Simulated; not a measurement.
Results of PBEsol (PAW) for hcp Mg.

Settings: plane-wave cutoff 520 eV, 24×24×12 k mesh (along the axes of the cell as run), Fermi–Dirac smearing of a width set by the program, scalar-relativistic PAW data made under PBE.

Cell (relaxed at this level):

Space group P6₃/mmc (No. 194); a = b = 3.179 Å, c = 5.145 Å, α = β = 90.00°, γ = 120.00°

| atom | site | symmetry | x | y | z |
|---|---|---|---|---|---|
| Mg | 2c | -6m2 | 0.3333 | 0.6667 | 0.2500 |

**Question.** Estimate the elastic constant C66, Voigt–Reuss–Hill bulk modulus, elastic constant C44, elastic constant C13, elastic constant C11, elastic constant C12 and elastic constant C33 that the calculation returns.

**Answer.** 
elastic constant C66: 20.9 GPa
Voigt–Reuss–Hill bulk modulus: 37.4 GPa
elastic constant C44: 19.3 GPa
elastic constant C13: 20.1 GPa
elastic constant C11: 67.0 GPa
elastic constant C12: 25.1 GPa
elastic constant C33: 72.2 GPa

Measured, for comparison: elastic constant C44 18.4 GPa, elastic constant C13 21.7 GPa, elastic constant C11 63.5 GPa, elastic constant C12 25.9 GPa, elastic constant C33 66.5 GPa (0 K, extrapolated to 0 K; zero-point effects included; as tabulated in Ibrahim et al. (2023), arXiv:2305.03577). Computed (rounded) less measured: elastic constant C44 +5 %, elastic constant C13 -7 %, elastic constant C11 +6 %, elastic constant C12 -3 %, elastic constant C33 +9 %.

Elastic constants are with the ions relaxed.

The computed numbers hold no vibrational or temperature effects.

It cost about 6 core-minutes (a rough figure) of CPU time.
